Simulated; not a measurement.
Chalcopyrite AgGaS₂ was calculated with dielectric-dependent PBE hybrid (plane waves, PAW).

Numerical settings: plane-wave cutoff 460 eV, 6×6×6 k mesh, Fermi–Dirac smearing 0.01 eV, no spin polarisation, scalar-relativistic PAW data made under PBE.

Cell (measured lattice):

```cif
data_Ag2Ga2S4
_chemical_formula_sum 'Ga2 Ag2 S4'
_space_group_name_H-M_alt 'P 1'
_space_group_IT_number 1
_cell_length_a 6.56635
_cell_length_b 6.56635
_cell_length_c 6.56635
_cell_angle_alpha 127.996
_cell_angle_beta 127.996
_cell_angle_gamma 76.631
loop_
_space_group_symop_operation_xyz
  'x, y, z'
loop_
_atom_site_label
_atom_site_type_symbol
_atom_site_fract_x
_atom_site_fract_y
_atom_site_fract_z
_atom_site_occupancy
Ga1 Ga 0.50000 0.50000 0.00000 1
Ga2 Ga 0.25000 0.75000 0.50000 1
Ag1 Ag 0.00000 0.00000 0.00000 1
Ag2 Ag 0.75000 0.25000 0.50000 1
S1 S 0.87500 0.84183 0.46683 1
S2 S 0.15817 0.62500 0.03317 1
S3 S 0.37500 0.40817 0.53317 1
S4 S 0.59183 0.12500 0.96683 1
```

Predict the band gap.


- band gap = 1.96 eV (on the SCF k mesh)

Measured, for comparison: band gap 2.73 eV (temperature not stated, not corrected to a static lattice, direct or pseudo-direct at Γ; as tabulated in Ghosh et al. (2024), arXiv:2401.16805).

Note: cell and atoms aren't relaxed at this level (largest force component 0.28 eV/Å, pressure 1.3 GPa).

Spin–orbit coupling is not included.

The computed numbers hold no vibrational or temperature effects.

It cost very roughly 22 core-minutes of CPU time.

The program is a code for electronic structure.
